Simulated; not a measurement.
## Data sheet: C (DFT)

C:
```cif
data_C4
_chemical_formula_sum 'C4'
_space_group_name_H-M_alt 'P 1'
_space_group_IT_number 1
_cell_length_a 2.46645
_cell_length_b 2.46645
_cell_length_c 8.66295
_cell_angle_alpha 90.000
_cell_angle_beta 90.000
_cell_angle_gamma 120.000
loop_
_space_group_symop_operation_xyz
  'x, y, z'
loop_
_atom_site_label
_atom_site_type_symbol
_atom_site_fract_x
_atom_site_fract_y
_atom_site_fract_z
_atom_site_occupancy
C1 C 0.00000 0.00000 0.25000 1
C2 C 0.00000 0.00000 0.75000 1
C3 C 0.33333 0.66667 0.25000 1
C4 C 0.66667 0.33333 0.75000 1
```

Space group P6_3/mmc (No. 194), graphite; conventional cell a = 2.4664 Å, b = 2.4664 Å, c = 8.6630 Å, α = 90.00°, β = 90.00°, γ = 120.00°.

Method: PBE in a plane-wave PAW code. The cell and atoms are relaxed at this level. Other levels are named where they apply.

Cell and energy:

* **Volume per atom**: 11.41 Å³
* **Density**: 1.75 g/cm³

Electronic structure:

- Electronic character: no gap, with almost no states at the Fermi level (zero-gap or semimetallic)
- Density of states at the Fermi level: 0.00 states/eV per atom (mean over ±0.08 eV)

Measured values beside these (the calculation is for a static lattice, so differences also hold thermal and zero-point effects unless the basis says static lattice):

| quantity | measured | PBE | basis and source |
|---|---|---|---|
| c (Å) | 6.670 | 8.663 (so far off that another phase or state, or a fault of the measured value, is possible) | 0 K or low temperature; as given in Kristian Berland, Øyvind Borck, Per Hyldgaard, Computer Physics Communications (2010), arXiv:1007.3305 |

The cell was relaxed with PBE under the symmetry of its start. The volume lies over 15 % above that of the usual cell of this phase: another minimum, or an error of the functional. A crystal of weakly bound layers computed without a dispersion correction: the cell and the soft elastic constants depend strongly on that.

Potentials: the later of the program's two PAW sets.
